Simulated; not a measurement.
**AlC₂ (doublet): correlated methods under varied settings at a displaced geometry (v2)**

Aim: run AlC₂ (doublet) at one geometry under a spread of methods and options, and see what each costs and gives.

Method: the settings change from run to run; program: unnamed code, Gaussian basis.

26 further runs of the same task are left out: 10 that didn't finish, 16 set aside as unsound or not needed.

**1. What is computed**

The geometry is a PBE0/def2-TZVP stationary point (not a proven minimum) with its atoms shifted at random (size 0.100 Å).

3 atoms, charge 0, spin multiplicity 2.

Atoms are counted from 1 here; the program's logs count them from 0.

Bond lengths: Al1–C2 1.878 Å, C2–C3 1.255 Å. Angles: Al1–C2–C3 171.3°.

**2. CISD/STO-3G**

in.yaml

```yaml
crystal:
  periodic: [false, false, false]
  atoms:
    - {symbol: Al, position_ang: [0.084376, 0.005225, 1.664698]}
    - {symbol: C, position_ang: [-0.080498, 0.013599, -0.206309]}
    - {symbol: C, position_ang: [-0.003878, -0.018825, -1.458389]}
basis:
  gaussian: {orbitals: STO-3G}
magnetization: {spin_polarized: false, initial_magnetization: 1}
correlation: {active_space: {ras: {orbitals: [12, 1, 6], electrons: 25, max_holes: 2, max_particles: 2}, fixed_orbitals: true}}
```

Launch:

```
dft run in.yaml --threads 1 --pin off --events-out ev --progress --plain --max-ram 2393MiB
```

What it wrote:

```text
Functional definition: HF
  name "HF"
  cite "Fock, Z. Phys. 61, 126 (1930) doi:10.1007/BF01340294"
  parent pbe
  exchange = exact_x
  correlation = 0
228 factors; integrals over basis functions are off by at most 2.7e-5 eV
mean field evaluation 1: about -8529.3713 eV, gradient 2.2e1 eV
mean field evaluation 2: about -8529.3810 eV, gradient 2.2e1 eV
mean field evaluation 4: about -8532.4663 eV, gradient 3.7e0 eV
mean field evaluation 8: about -8532.6096 eV, gradient 5.9e0 eV
mean field evaluation 16: about -8533.3505 eV, gradient 3.6e-4 eV
mean field evaluation 32: about -8532.8529 eV, gradient 2.7e0 eV
mean field evaluation 64: about -8532.2577 eV, gradient 3.5e-1 eV
mean field -8533.35047493 eV, -313.5948458409 hartree, gradient 3.2e-6 eV, S^2 0.750000; 10 other end points of the search recorded, 0 dependent functions left out
reference -8533.35047493 eV, -313.5948458409 hartree; 13, 12 occupied and 6, 7 virtual orbitals, 228 factors
state -8538.35044495 eV, -313.7785913502 hartree
Total energy: -8538.35044495 eV, -313.7785913502 hartree
```

Wall time 0.95 s (1 thread of AMD EPYC, shared host).

From the report: 7,157 determinants.

**3. BCCD(T) on ROHF/STO-3G**

Changes to in.yaml since step 2:

```diff
@@ -9,2 +9,3 @@
 magnetization: {spin_polarized: false, initial_magnetization: 1}
-correlation: {active_space: {ras: {orbitals: [12, 1, 6], electrons: 25, max_holes: 2, max_particles: 2}, fixed_orbitals: true}}
+correlation: {method: bccd_t, electrons: all, diis_vectors: 1}
+scf: {lower_state_search: off}
```

Launched as before.

What it wrote, cut to the lines that bear on the results:

```text
Functional definition: HF
  name "HF"
  cite "Fock, Z. Phys. 61, 126 (1930) doi:10.1007/BF01340294"
  parent pbe
[...]
228 factors; integrals over basis functions are off by at most 2.7e-5 eV
[...]
mean field -8533.35047493 eV, -313.5948458409 hartree, gradient 3.2e-6 eV, S^2 0.750000; 0 other end points of the search recorded, 0 dependent functions left out
reference -8533.35047493 eV, -313.5948458409 hartree; 13, 12 occupied and 6, 7 virtual orbitals, 228 factors
second order -4.94412318 eV of doubles, -0.04691964 eV of singles
cycle   1  -5.04136950 eV  change   -4.7e-2 eV  update   1.1e-1
[...]
cycle  41  -5.57414814 eV  change    1.7e-5 eV  update   3.0e-5
perturbative correction -0.13451483 eV, -0.0049433288 hartree
Total energy: -8539.05913790 eV, -313.8046353357 hartree
Checks for a lower state left out: stability, starts, cluster_reference, orbital_swaps, neighbouring_geometries, increment
```

Wall time 1.5 s (1 thread of AMD EPYC, shared host).

From the report: correlation -5.7087 eV; largest double amplitude 0.11.

**4. CASSCF(9,7)/STO-3G**

Changes to in.yaml since step 3:

```diff
@@ -9,3 +9,4 @@
 magnetization: {spin_polarized: false, initial_magnetization: 1}
-correlation: {method: bccd_t, electrons: all, diis_vectors: 1}
-scf: {lower_state_search: off}
+hamiltonian: {pseudopotentials: {relativity: none}}
+correlation: {active_space: {window: {electrons: 9, orbitals: 7}}}
+output: {forces: true}
```

Same command.

What it wrote, cut to the lines that bear on the results:

```text
Functional definition: HF
  name "HF"
  cite "Fock, Z. Phys. 61, 126 (1930) doi:10.1007/BF01340294"
  parent pbe
[...]
228 factors; integrals over basis functions are off by at most 2.7e-5 eV
[...]
mean field -8533.35047493 eV, -313.5948458409 hartree, gradient 3.2e-6 eV, S^2 0.750000; 10 other end points of the search recorded, 0 dependent functions left out
reference -8533.35047493 eV, -313.5948458409 hartree; 13, 12 occupied and 6, 7 virtual orbitals, 228 factors
state -8536.74439704 eV, -313.7195701781 hartree
[...]
Total energy: -8536.74439704 eV, -313.7195701781 hartree
Atom 0 at     0.084376     0.005225     1.664698 Å, force     0.095813    -0.000456     1.415269 eV/Å
Atom 1 at    -0.080498     0.013599    -0.206309 Å, force     0.060479    -0.056193    -3.263600 eV/Å
Atom 2 at    -0.003878    -0.018825    -1.458389 Å, force    -0.156292     0.056649     1.848331 eV/Å
Dipole moment:     0.038601    -0.000496     0.546958 e Å
```

Wall time 1.7 s (1 thread of AMD EPYC, shared host).

From the report: 735 determinants; active occupations 2.00, 1.97, 1.90, 1.90, 1.02, 0.11, 0.11.

**5. MRCISD+Q(relaxed)(1,4)/STO-3G**

Changes to in.yaml since step 4:

```diff
@@ -9,4 +9,2 @@
 magnetization: {spin_polarized: false, initial_magnetization: 1}
-hamiltonian: {pseudopotentials: {relativity: none}}
-correlation: {active_space: {window: {electrons: 9, orbitals: 7}}}
-output: {forces: true}
+correlation: {method: fic_mrcisd_q_relaxed, electrons: outside_noble_gas, active_space: {window: {electrons: 1, orbitals: 4}}}
```

Same command.

What it wrote, cut to the lines that bear on the results:

```text
Functional definition: HF
  name "HF"
  cite "Fock, Z. Phys. 61, 126 (1930) doi:10.1007/BF01340294"
  parent pbe
[...]
228 factors; integrals over basis functions are off by at most 2.7e-5 eV
[...]
mean field -8533.35047493 eV, -313.5948458409 hartree, gradient 3.2e-6 eV, S^2 0.750000; 10 other end points of the search recorded, 0 dependent functions left out
reference -8533.35047493 eV, -313.5948458409 hartree; 13, 12 occupied and 6, 7 virtual orbitals, 228 factors
state -8533.35047493 eV, -313.5948458409 hartree
contracted CI cycle   1: correlation 0.00000000 eV, 0.0000000000 hartree, residual 1.51e1 eV
contracted CI cycle   2: correlation -4.30632017 eV, -0.1582543472 hartree, residual 3.67e0 eV
contracted CI cycle   3: correlation -4.74105644 eV, -0.1742306107 hartree, residual 1.60e0 eV
contracted CI cycle   4: correlation -4.80757248 eV, -0.1766750301 hartree, residual 6.67e-1 eV
[...]
contracted CI cycle  17: correlation -3.75033200 eV, -0.1378221588 hartree, residual 3.56e-4 eV
contracted CI cycle  18: correlation -3.75033200 eV, -0.1378221589 hartree, residual 2.06e-4 eV
contracted CI cycle  19: correlation -3.75033200 eV, -0.1378221590 hartree, residual 1.40e-4 eV
contracted CI cycle  20: correlation -3.75033200 eV, -0.1378221591 hartree, residual 1.28e-4 eV
contracted CI cycle  21: correlation -3.75033200 eV, -0.1378221591 hartree, residual 1.10e-4 eV
contracted CI cycle  22: correlation -3.75033201 eV, -0.1378221591 hartree, residual 6.25e-5 eV
contracted CI cycle  23: correlation -3.75033201 eV, -0.1378221591 hartree, residual 2.91e-5 eV
state -8532.93370488 eV, -313.5795298241 hartree; corrected -8537.33948110 eV, -313.7414391138 hartree
state -8533.35047493 eV, -313.5948458409 hartree; corrected -8538.90852073 eV, -313.7991002568 hartree
WARN: 3 active orbitals are nearly empty or full. The corrections depend on them more than the energy does, and are more stable in an active space without them
Total energy: -8538.90852073 eV, -313.7991002568 hartree
```

It took 2.1 s on 1 thread of AMD EPYC, shared host.

From the report: 3 determinants; active occupations 1.00, 0.00, 0.00, 0.00. The report marks this result as in doubt.

**6. CCSDT(Q)/B on ROHF/6-31G**

in.yaml

```yaml
crystal:
  periodic: [false, false, false]
  atoms:
    - {symbol: Al, position_ang: [0.084376, 0.005225, 1.664698]}
    - {symbol: C, position_ang: [-0.080498, 0.013599, -0.206309]}
    - {symbol: C, position_ang: [-0.003878, -0.018825, -1.458389]}
basis:
  gaussian: {orbitals: 6-31G, fitting: {mean_field: def2-universal-jkfit}}
magnetization: {spin_polarized: false, initial_magnetization: 1}
hamiltonian: {pseudopotentials: {relativity: none}}
correlation: {method: ccsdt_q_b, electrons: outside_noble_gas}
```

Same command.

What it wrote, cut to the lines that bear on the results:

```text
Functional definition: HF
  name "HF"
  cite "Fock, Z. Phys. 61, 126 (1930) doi:10.1007/BF01340294"
  parent pbe
[...]
278 factors; integrals over basis functions are off by at most 3.9e-3 eV
[...]
mean field -8637.60860393 eV, -317.4262614129 hartree, gradient 1.2e-6 eV, S^2 0.750000; 19 other end points of the search recorded, 0 dependent functions left out
[...]
determinant -8637.60860393 eV, -317.4262614129 hartree, with singles and doubles -8643.68447837 eV, -317.6495456802 hartree
determinant -8637.42769893 eV, -317.4196132770 hartree, with singles and doubles -8642.43320211 eV, -317.6035621258 hartree
determinant -8637.42521190 eV, -317.4195218802 hartree, with singles and doubles -8642.42631568 eV, -317.6033090544 hartree
determinant -8637.26261228 eV, -317.4135464546 hartree, with singles and doubles -8643.17143649 eV, -317.6306917388 hartree
[...]
determinant -8637.26261228 eV, -317.4135464546 hartree, with singles and doubles -8643.66971907 eV, -317.6490032861 hartree
determinant -8637.20109443 eV, -317.4112857150 hartree, with singles and doubles -8643.66576018 eV, -317.6488577994 hartree
determinant -8636.78687804 eV, -317.3960635434 hartree, with singles and doubles -8643.52745980 eV, -317.6437753545 hartree
unrestricted determinant -8638.29285823 eV, -317.4514072947 hartree, S^2 1.4181
7 core orbitals not correlated: weight in the atoms' cores, before any rotation towards them, 1.000 or more for the frozen orbitals, at most 0.000 for the correlated occupied ones
reference -8637.60860393 eV, -317.4262614129 hartree; 6, 5 occupied and 18, 19 virtual orbitals, 278 factors
second order -5.36175222 eV of doubles, -0.05620529 eV of singles
cycle   1  -5.45283434 eV  change   -3.1e-2 eV  update   1.3e-1
[...]
cycle  27  -6.43302230 eV  change    6.7e-7 eV  update   1.3e-6
perturbative correction -0.03168335 eV, -0.0011643416 hartree
Total energy: -8644.07330957 eV, -317.6638349634 hartree
```

Wall time 21 s (1 thread of AMD EPYC, shared host).

From the report: correlation -6.4647 eV; T1 0.076; largest double amplitude 0.11.

**7. NEVPT4(SD)(7,6)/STO-3G**

in.yaml

```yaml
crystal:
  periodic: [false, false, false]
  atoms:
    - {symbol: Al, position_ang: [0.084376, 0.005225, 1.664698]}
    - {symbol: C, position_ang: [-0.080498, 0.013599, -0.206309]}
    - {symbol: C, position_ang: [-0.003878, -0.018825, -1.458389]}
basis:
  gaussian: {orbitals: STO-3G}
magnetization: {spin_polarized: false, initial_magnetization: 1}
hamiltonian: {pseudopotentials: {relativity: none}}
correlation: {method: fic_nevpt4_sd, electrons: valence, active_space: {window: {electrons: 7, orbitals: 6}}}
```

Launched as before.

What it wrote:

```text
Functional definition: HF
  name "HF"
  cite "Fock, Z. Phys. 61, 126 (1930) doi:10.1007/BF01340294"
  parent pbe
  exchange = exact_x
  correlation = 0
228 factors; integrals over basis functions are off by at most 2.7e-5 eV
mean field evaluation 1: about -8529.3713 eV, gradient 2.2e1 eV
mean field evaluation 2: about -8529.3810 eV, gradient 2.2e1 eV
mean field evaluation 4: about -8532.4663 eV, gradient 3.7e0 eV
mean field evaluation 8: about -8532.6096 eV, gradient 5.9e0 eV
mean field evaluation 16: about -8533.3505 eV, gradient 3.6e-4 eV
mean field evaluation 32: about -8532.8529 eV, gradient 2.7e0 eV
mean field evaluation 64: about -8532.2577 eV, gradient 3.5e-1 eV
mean field -8533.35047493 eV, -313.5948458409 hartree, gradient 3.2e-6 eV, S^2 0.750000; 10 other end points of the search recorded, 0 dependent functions left out
reference -8533.35047493 eV, -313.5948458409 hartree; 13, 12 occupied and 6, 7 virtual orbitals, 228 factors
state -8536.68717384 eV, -313.7174672644 hartree
state -8536.68717384 eV, -313.7174672644 hartree; corrected -8538.77884795 eV, -313.7943348699 hartree
Total energy: -8538.77884795 eV, -313.7943348699 hartree
```

Wall time 1.4 s (1 thread of AMD EPYC, shared host).

From the report: 152 determinants; active occupations 1.97, 1.89, 1.89, 1.02, 0.11, 0.11.

**8. MP2 on ROHF/cc-pVDZ**

in.yaml

```yaml
crystal:
  periodic: [false, false, false]
  atoms:
    - {symbol: Al, position_ang: [0.084376, 0.005225, 1.664698]}
    - {symbol: C, position_ang: [-0.080498, 0.013599, -0.206309]}
    - {symbol: C, position_ang: [-0.003878, -0.018825, -1.458389]}
basis:
  gaussian: {orbitals: cc-pVDZ, point_charges: [{charge: 1.00, position_ang: [3.053, -0.172, -0.925]}]}
magnetization: {spin_polarized: false, initial_magnetization: 1}
correlation: {method: mp2, electrons: outside_noble_gas}
output: {forces: true}
```

Same command.

What it wrote, cut to the lines that bear on the results:

```text
Functional definition: HF
  name "HF"
  cite "Fock, Z. Phys. 61, 126 (1930) doi:10.1007/BF01340294"
  parent pbe
[...]
450 factors; integrals over basis functions are off by at most 5.2e-4 eV
[...]
mean field -8639.64485322 eV, -317.5010921943 hartree, gradient 2.3e-6 eV, S^2 0.750000; 5 other end points of the search recorded, 0 dependent functions left out
[...]
unrestricted determinant -8639.92393214 eV, -317.5113481555 hartree, S^2 1.5002
7 core orbitals not correlated: weight in the atoms' cores, before any rotation towards them, 1.000 or more for the frozen orbitals, at most 0.000 for the correlated occupied ones
reference -8639.64485322 eV, -317.5010921943 hartree; 6, 5 occupied and 33, 34 virtual orbitals, 450 factors
second order -7.35898851 eV of doubles, -0.02479288 eV of singles
[...]
Total energy: -8647.02863461 eV, -317.7724411554 hartree
Atom 0 at     0.084376     0.005225     1.664698 Å, force    -0.520421     0.029203    -1.019823 eV/Å
Atom 1 at    -0.080498     0.013599    -0.206309 Å, force     0.374408     0.056562     4.665039 eV/Å
Atom 2 at    -0.003878    -0.018825    -1.458389 Å, force     0.841581    -0.121070    -3.291881 eV/Å
Dipole moment:    -0.246286     0.026278     1.920045 e Å
```

Wall time 6 s (1 thread of AMD EPYC, shared host).

**9. CASSCF(13,8)/STO-3G**

in.yaml

```yaml
crystal:
  periodic: [false, false, false]
  atoms:
    - {symbol: Al, position_ang: [0.084376, 0.005225, 1.664698]}
    - {symbol: C, position_ang: [-0.080498, 0.013599, -0.206309]}
    - {symbol: C, position_ang: [-0.003878, -0.018825, -1.458389]}
basis:
  gaussian: {orbitals: STO-3G}
magnetization: {spin_polarized: false, initial_magnetization: 1}
correlation: {active_space: {window: {electrons: 13, orbitals: 8}}}
```

Same command.

What it wrote:

```text
Functional definition: HF
  name "HF"
  cite "Fock, Z. Phys. 61, 126 (1930) doi:10.1007/BF01340294"
  parent pbe
  exchange = exact_x
  correlation = 0
228 factors; integrals over basis functions are off by at most 2.7e-5 eV
mean field evaluation 1: about -8529.3713 eV, gradient 2.2e1 eV
mean field evaluation 2: about -8529.3810 eV, gradient 2.2e1 eV
mean field evaluation 4: about -8532.4663 eV, gradient 3.7e0 eV
mean field evaluation 8: about -8532.6096 eV, gradient 5.9e0 eV
mean field evaluation 16: about -8533.3505 eV, gradient 3.6e-4 eV
mean field evaluation 32: about -8532.8529 eV, gradient 2.7e0 eV
mean field evaluation 64: about -8532.2577 eV, gradient 3.5e-1 eV
mean field -8533.35047493 eV, -313.5948458409 hartree, gradient 3.2e-6 eV, S^2 0.750000; 10 other end points of the search recorded, 0 dependent functions left out
reference -8533.35047493 eV, -313.5948458409 hartree; 13, 12 occupied and 6, 7 virtual orbitals, 228 factors
state -8534.75526058 eV, -313.6464707612 hartree
Total energy: -8534.75526058 eV, -313.6464707612 hartree
```

Wall time 2.3 s (1 thread of AMD EPYC, shared host).

From the report: 224 determinants; active occupations 2.00, 2.00, 2.00, 2.00, 1.98, 1.89, 1.01, 0.11.

**10. CISDTQ/STO-3G**

Changes to in.yaml since step 9:

```diff
@@ -9,2 +9,4 @@
 magnetization: {spin_polarized: false, initial_magnetization: 1}
-correlation: {active_space: {window: {electrons: 13, orbitals: 8}}}
+hamiltonian: {pseudopotentials: {relativity: none}}
+correlation: {active_space: {ras: {orbitals: [5, 1, 6], electrons: 11, max_holes: 4, max_particles: 4}, fixed_orbitals: true}}
+output: {forces: true}
```

Launched as before.

What it wrote, cut to the lines that bear on the results:

```text
Functional definition: HF
  name "HF"
  cite "Fock, Z. Phys. 61, 126 (1930) doi:10.1007/BF01340294"
  parent pbe
[...]
228 factors; integrals over basis functions are off by at most 2.7e-5 eV
[...]
mean field -8533.35047493 eV, -313.5948458409 hartree, gradient 3.2e-6 eV, S^2 0.750000; 10 other end points of the search recorded, 0 dependent functions left out
reference -8533.35047493 eV, -313.5948458409 hartree; 13, 12 occupied and 6, 7 virtual orbitals, 228 factors
state -8538.90595610 eV, -313.7990060084 hartree
[...]
Total energy: -8538.90595610 eV, -313.7990060084 hartree
Atom 0 at     0.084376     0.005225     1.664698 Å, force     0.085320     0.001266     1.384554 eV/Å
Atom 1 at    -0.080498     0.013599    -0.206309 Å, force     0.001235    -0.025846    -1.903132 eV/Å
Atom 2 at    -0.003878    -0.018825    -1.458389 Å, force    -0.086554     0.024580     0.518578 eV/Å
Dipole moment:     0.044591    -0.000667     0.624831 e Å
```

Run time: 3 s. Hardware: 1 thread of AMD EPYC, shared host.

From the report: 58,476 determinants.

**11. All runs side by side**

 † marks a result that the program doubts.

```csv
level,correlated,functions,energy (eV),time
CISD/STO-3G,all,19,-8538.3504,0.95 s
BCCD(T) on ROHF/STO-3G,all,19,-8539.0591,1.5 s
"CASSCF(9,7)/STO-3G",,19,-8536.7444,1.7 s
"MRCISD+Q(relaxed)(1,4)/STO-3G †",outside noble gas,19,-8538.9085,2.1 s
CCSDT(Q)/B on ROHF/6-31G,outside noble gas,31,-8644.0733,21 s
"NEVPT4(SD)(7,6)/STO-3G",valence,19,-8538.7788,1.4 s
MP2 on ROHF/cc-pVDZ (beside a point charge),outside noble gas,46,-8647.0286,6 s
"CASSCF(13,8)/STO-3G",,19,-8534.7553,2.3 s
CISDTQ/STO-3G,outside noble gas,19,-8538.9060,3 s
```

**12. Results**

| quantity | value |
| --- | --- |
| runs | 9 |
| quickest | CISD/STO-3G, 0.95 s |
| slowest | CCSDT(Q)/B on ROHF/6-31G, 21 s |

In words: Total energies in different bases, with other cores or another treatment of relativity can't be set against each other. CCSDT(Q)/B on ROHF/6-31G took 22 times as long as CISD/STO-3G; the jobs differ in more than the method.
